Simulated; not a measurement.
**SiCl (quartet): one geometry, many settings at distance Si1–Cl2 = 3.886 Å**

What do other methods and options give for SiCl (quartet) at this geometry, and how long do they take?

Computed with an electronic-structure code, Gaussian basis. Level: the settings change from run to run.

17 further runs of the same task are left out: 14 that didn't finish, 3 set aside as unsound or not needed.

## (1) The system

The geometry derives from a PBE0/def2-TZVP stationary point (not a proven minimum). One bond is set to the value named and the two fragments are kept rigid.

2 atoms, charge 0, spin multiplicity 4.

Atoms are counted from 1 here; the program's logs count them from 0.

No contacts short enough for the rule that draws bonds.

## (2) MRCISD+Q(relaxed)(9,7)/STO-3G

Contents of in.yaml:

```yaml
crystal:
  periodic: [false, false, false]
  atoms:
    - {symbol: Si, position_ang: [0.000000, 0.000000, 0.000000]}
    - {symbol: Cl, position_ang: [0.000000, 0.000000, 3.886000]}
basis:
  gaussian: {orbitals: STO-3G}
magnetization: {spin_polarized: false, initial_magnetization: 3}
correlation: {method: fic_mrcisd_q_relaxed, electrons: all, active_space: {window: {electrons: 9, orbitals: 7}}}
```

On the command line:

```
$ dft run in.yaml --threads 1 --pin off --events-out ev --progress --plain --max-ram 2393MiB
```

Standard output (excerpt; [...] marks lines left out):

```text
Functional definition: HF
  name "HF"
  cite "Fock, Z. Phys. 61, 126 (1930) doi:10.1007/BF01340294"
  parent pbe
[...]
181 factors; integrals over basis functions are off by at most 3.7e-6 eV
[...]
mean field -20136.66649901 eV, -740.0088447158 hartree, gradient 1.3e-6 eV, S^2 3.750000; 26 other end points of the search recorded, 0 dependent functions left out
reference -20136.66649901 eV, -740.0088447158 hartree; 17, 14 occupied and 1, 4 virtual orbitals, 181 factors
state -20137.03644204 eV, -740.0224398714 hartree
contracted CI cycle   1: correlation 0.00000000 eV, 0.0000000000 hartree, residual 2.97e0 eV
contracted CI cycle   2: correlation -0.03973085 eV, -0.0014600817 hartree, residual 1.98e-1 eV
contracted CI cycle   3: correlation -0.04004985 eV, -0.0014718048 hartree, residual 1.71e-2 eV
contracted CI cycle   4: correlation -0.04005391 eV, -0.0014719539 hartree, residual 6.88e-3 eV
contracted CI cycle   5: correlation -0.04005489 eV, -0.0014719901 hartree, residual 6.09e-3 eV
contracted CI cycle   6: correlation -0.04005537 eV, -0.0014720076 hartree, residual 2.48e-3 eV
state -20137.03644204 eV, -740.0224398714 hartree; corrected -20137.07650507 eV, -740.0239121606 hartree
WARN: 1 active orbitals are nearly empty or full. The corrections depend on them more than the energy does, and are more stable in an active space without them
Total energy: -20137.07650507 eV, -740.0239121606 hartree
```

Run time: 4.3 s. Hardware: 1 thread of Arm Neoverse N1, shared host.

From the report: 63 determinants; active occupations 2.00, 1.97, 1.75, 1.25, 1.00, 0.76, 0.27. The report marks this result as in doubt.

## (3) MRCISD+Q(3,5)/6-31G

Contents of in.yaml:

```yaml
crystal:
  periodic: [false, false, false]
  atoms:
    - {symbol: Si, position_ang: [0.000000, 0.000000, 0.000000]}
    - {symbol: Cl, position_ang: [0.000000, 0.000000, 3.886000]}
basis:
  gaussian: {orbitals: 6-31G}
magnetization: {spin_polarized: false, initial_magnetization: 3}
correlation: {method: fic_mrcisd_q, electrons: outside_noble_gas, active_space: {window: {electrons: 3, orbitals: 5}}}
accuracy: high
```

Launched as before.

Standard output (excerpt; [...] marks lines left out):

```text
Functional definition: HF
  name "HF"
  cite "Fock, Z. Phys. 61, 126 (1930) doi:10.1007/BF01340294"
  parent pbe
[...]
483 factors; integrals over basis functions are off by at most 3.1e-9 eV
[...]
mean field -20361.51747450 eV, -748.2719656555 hartree, gradient 6.6e-9 eV, S^2 3.750000; 19 other end points of the search recorded, 0 dependent functions left out
reference -20361.51747450 eV, -748.2719656555 hartree; 17, 14 occupied and 9, 12 virtual orbitals, 483 factors
state -20361.55283701 eV, -748.2732652039 hartree
contracted CI cycle   1: correlation 0.00000000 eV, 0.0000000000 hartree, residual 7.84e0 eV
contracted CI cycle   2: correlation -1.35471754 eV, -0.0497849515 hartree, residual 1.34e0 eV
contracted CI cycle   3: correlation -1.40918687 eV, -0.0517866624 hartree, residual 2.53e-1 eV
[...]
contracted CI cycle   7: correlation -1.41158467 eV, -0.0518747799 hartree, residual 2.64e-2 eV
contracted CI cycle   8: correlation -1.41160945 eV, -0.0518756905 hartree, residual 1.06e-2 eV
contracted CI cycle   9: correlation -1.41161477 eV, -0.0518758861 hartree, residual 7.47e-3 eV
contracted CI cycle  10: correlation -1.41161698 eV, -0.0518759673 hartree, residual 3.17e-3 eV
contracted CI cycle  11: correlation -1.41161730 eV, -0.0518759789 hartree, residual 1.10e-3 eV
contracted CI cycle  12: correlation -1.41161734 eV, -0.0518759802 hartree, residual 4.12e-4 eV
contracted CI cycle  13: correlation -1.41161734 eV, -0.0518759804 hartree, residual 1.45e-4 eV
contracted CI cycle  14: correlation -1.41161734 eV, -0.0518759805 hartree, residual 4.75e-5 eV
contracted CI cycle  15: correlation -1.41161734 eV, -0.0518759805 hartree, residual 1.51e-5 eV
state -20361.55283701 eV, -748.2732652039 hartree; corrected -20363.02262421 eV, -748.3272788872 hartree
Total energy: -20363.02262421 eV, -748.3272788872 hartree
```

It took 6 s on 1 thread of Arm Neoverse N1, shared host.

From the report: 6 determinants; active occupations 1.00, 1.00, 1.00, 0.00, 0.00.

## (4) CCSD/def2-SVPD

Contents of in.yaml:

```yaml
crystal:
  periodic: [false, false, false]
  atoms:
    - {symbol: Si, position_ang: [0.000000, 0.000000, 0.000000]}
    - {symbol: Cl, position_ang: [0.000000, 0.000000, 3.886000]}
basis:
  gaussian: {orbitals: def2-SVPD}
magnetization: {spin_polarized: true, initial_magnetization: 3}
hamiltonian: {xc: {name: B3LYP}}
correlation: {method: ccsd, electrons: outside_noble_gas}
```

Same command.

Standard output (excerpt; [...] marks lines left out):

```text
Functional definition: B3LYP
  name "B3LYP"
  cite "Stephens, Devlin, Chabalowski & Frisch, J. Phys. Chem. 98, 11623 (1994) doi:10.1021/j100096a001"
  cite "Becke, Phys. Rev. A 38, 3098 (1988) doi:10.1103/PhysRevA.38.3098"
  cite "Lee, Yang & Parr, Phys. Rev. B 37, 785 (1988) doi:10.1103/PhysRevB.37.785"
  cite "Vosko, Wilk & Nusair, Can. J. Phys. 58, 1200 (1980) doi:10.1139/p80-159"
[...]
475 factors; integrals over basis functions are off by at most 3.9e-4 eV
[...]
mean field -20389.81902885 eV, -749.3120285946 hartree, gradient 1.2e-9 eV, S^2 3.756057; 15 other end points of the search recorded, 0 dependent functions left out
10 core orbitals not correlated: weight in the atoms' cores, before any rotation towards them, 1.000 or more for the frozen orbitals, at most 0.000 for the correlated occupied ones
reference -20356.08340080 eV, -748.0722671304 hartree; 7, 4 occupied and 34, 37 virtual orbitals, 475 factors
second order -4.67471901 eV of doubles, -0.11198284 eV of singles
cycle   1  -5.47530592 eV  change   -6.9e-1 eV  update   6.3e-2
[...]
cycle  12  -5.71032249 eV  change    1.3e-6 eV  update   7.8e-6
Total energy: -20361.79372329 eV, -748.2821176113 hartree
```

Wall time 30 s (1 thread of Arm Neoverse N1, shared host).

From the report: ⟨S²⟩ of the determinant 3.756 (pure quartet: 3.75); correlation -5.7103 eV; T1 0.010; largest double amplitude 0.09. The orbitals are Kohn-Sham ones, so correlation energy and T1 don't compare with those on Hartree-Fock orbitals.

## (5) CASSCF(7,6)/STO-3G

Contents of in.yaml:

```yaml
crystal:
  periodic: [false, false, false]
  atoms:
    - {symbol: Si, position_ang: [0.000000, 0.000000, 0.000000]}
    - {symbol: Cl, position_ang: [0.000000, 0.000000, 3.886000]}
basis:
  gaussian: {orbitals: STO-3G}
magnetization: {spin_polarized: false, initial_magnetization: 3}
correlation: {active_space: {window: {electrons: 7, orbitals: 6}}}
output: {forces: true}
```

The command is unchanged.

Standard output (excerpt; [...] marks lines left out):

```text
Functional definition: HF
  name "HF"
  cite "Fock, Z. Phys. 61, 126 (1930) doi:10.1007/BF01340294"
  parent pbe
[...]
181 factors; integrals over basis functions are off by at most 3.7e-6 eV
[...]
mean field -20136.66649901 eV, -740.0088447158 hartree, gradient 4.7e-10 eV, S^2 3.750000; 26 other end points of the search recorded, 0 dependent functions left out
reference -20136.66649901 eV, -740.0088447158 hartree; 17, 14 occupied and 1, 4 virtual orbitals, 181 factors
state -20137.04096736 eV, -740.0226061740 hartree
[...]
Total energy: -20137.04096736 eV, -740.0226061740 hartree
Atom 0 at     0.000000     0.000000     0.000000 Å, force    -0.000000     0.000000     0.014774 eV/Å
Atom 1 at     0.000000     0.000000     3.886000 Å, force     0.000000    -0.000000    -0.014774 eV/Å
Dipole moment:     0.000000    -0.000000     0.007537 e Å
```

It took 2.7 s on 1 thread of Arm Neoverse N1, shared host.

From the report: 90 determinants; active occupations 2.00, 1.97, 1.00, 1.00, 1.00, 0.03.

## (6) CASCI(5,5)/def2-SVP

Contents of in.yaml:

```yaml
crystal:
  periodic: [false, false, false]
  atoms:
    - {symbol: Si, position_ang: [0.000000, 0.000000, 0.000000]}
    - {symbol: Cl, position_ang: [0.000000, 0.000000, 3.886000]}
basis:
  gaussian: {orbitals: def2-SVP}
magnetization: {spin_polarized: false, initial_magnetization: 3}
correlation: {active_space: {window: {electrons: 5, orbitals: 5}, fixed_orbitals: true}}
output: {forces: true}
```

The command is unchanged.

Standard output (excerpt; [...] marks lines left out):

```text
Functional definition: HF
  name "HF"
  cite "Fock, Z. Phys. 61, 126 (1930) doi:10.1007/BF01340294"
  parent pbe
[...]
327 factors; integrals over basis functions are off by at most 8.0e-5 eV
[...]
mean field -20355.94364896 eV, -748.0671313452 hartree, gradient 2.5e-6 eV, S^2 3.750000; 19 other end points of the search recorded, 0 dependent functions left out
reference -20355.94364896 eV, -748.0671313452 hartree; 17, 14 occupied and 19, 22 virtual orbitals, 327 factors
state -20355.94614941 eV, -748.0672232348 hartree
[...]
Total energy: -20355.94614941 eV, -748.0672232348 hartree
Atom 0 at     0.000000     0.000000     0.000000 Å, force     0.000000     0.000000     0.055776 eV/Å
Atom 1 at     0.000000     0.000000     3.886000 Å, force    -0.000000    -0.000000    -0.055776 eV/Å
Dipole moment:    -0.000000    -0.000000     0.056104 e Å
```

It took 2.5 s on 1 thread of Arm Neoverse N1, shared host.

From the report: 9 determinants; active occupations 2.00, 1.00, 1.00, 1.00, 0.00.

## (7) CCSDT(Q) on ROHF/6-31G*

Contents of in.yaml:

```yaml
crystal:
  periodic: [false, false, false]
  atoms:
    - {symbol: Si, position_ang: [0.000000, 0.000000, 0.000000]}
    - {symbol: Cl, position_ang: [0.000000, 0.000000, 3.886000]}
basis:
  gaussian: {orbitals: "6-31G*"}
magnetization: {spin_polarized: false, initial_magnetization: 3}
correlation: {method: ccsdt_q, electrons: valence, diis_vectors: 2}
scf: {lower_state_search: full}
```

Same command.

Standard output (excerpt; [...] marks lines left out):

```text
Functional definition: HF
  name "HF"
  cite "Fock, Z. Phys. 61, 126 (1930) doi:10.1007/BF01340294"
  parent pbe
[...]
552 factors; integrals over basis functions are off by at most 4.8e-8 eV
[...]
mean field -20361.57858993 eV, -748.2742116063 hartree, gradient 1.3e-6 eV, S^2 3.750000; 27 other end points of the search recorded, 0 dependent functions left out
[...]
determinant -20361.57858993 eV, -748.2742116063 hartree, with singles and doubles -20366.59638555 eV, -748.4586121941 hartree
determinant -20361.51361182 eV, -748.2718237047 hartree, with singles and doubles -20366.53629656 eV, -748.4564039644 hartree
determinant -20361.50558963 eV, -748.2715288948 hartree, with singles and doubles -20366.52523453 eV, -748.4559974423 hartree
determinant -20361.49081104 eV, -748.2709857917 hartree, with singles and doubles -20366.51511115 eV, -748.4556254150 hartree
[...]
determinant -20361.50558963 eV, -748.2715288948 hartree, with singles and doubles -20366.52515371 eV, -748.4559944722 hartree
determinant -20361.49081104 eV, -748.2709857917 hartree, with singles and doubles -20366.51502703 eV, -748.4556223238 hartree
determinant -20361.47895998 eV, -748.2705502732 hartree, with singles and doubles -20366.50434185 eV, -748.4552296504 hartree
10 core orbitals not correlated: weight in the atoms' cores, before any rotation towards them, 1.000 or more for the frozen orbitals, at most 0.000 for the correlated occupied ones
reference -20361.57858993 eV, -748.2742116063 hartree; 7, 4 occupied and 21, 24 virtual orbitals, 552 factors
second order -4.01856429 eV of doubles, -0.11840218 eV of singles
cycle   1  -4.79756015 eV  change   -6.6e-1 eV  update   6.2e-2
[...]
cycle  88  -5.10417125 eV  change   -4.1e-7 eV  update   6.5e-7
perturbative correction -0.00391585 eV, -0.0001439048 hartree
Total energy: -20366.68667703 eV, -748.4619303447 hartree
```

It took 41 s on 1 thread of Arm Neoverse N1, shared host.

From the report: correlation -5.1081 eV; T1 0.014; largest double amplitude 0.10.

## (8) The runs in one table

Where basis and cores are those of an earlier FCI/6-31G run (-20363.0270 eV), and the state is the same kind, the miss against it is given. † marks a result that the program doubts.

```tsv
level	correlated	functions	energy (eV)	from FCI (meV)	time
MRCISD+Q(relaxed)(9,7)/STO-3G †	all	18	-20137.0765		4.3 s
MRCISD+Q(3,5)/6-31G	outside noble gas	26	-20363.0226	4.4	6 s
CCSD/def2-SVPD (on B3LYP orbitals)	outside noble gas	51	-20361.7937		30 s
CASSCF(7,6)/STO-3G		18	-20137.0410		2.7 s
CASCI(5,5)/def2-SVP		36	-20355.9461		2.5 s
CCSDT(Q) on ROHF/6-31G*	valence	38	-20366.6867		41 s
```

## (9) Outcome

| quantity | value |
| --- | --- |
| runs | 6 |
| quickest | CASCI(5,5)/def2-SVP, 2.5 s |
| slowest | CCSDT(Q) on ROHF/6-31G*, 41 s |

Total energies in different bases, with other cores or another treatment of relativity can't be set against each other. CCSDT(Q) on ROHF/6-31G* took 16 times as long as CASCI(5,5)/def2-SVP; the jobs differ in more than the method.
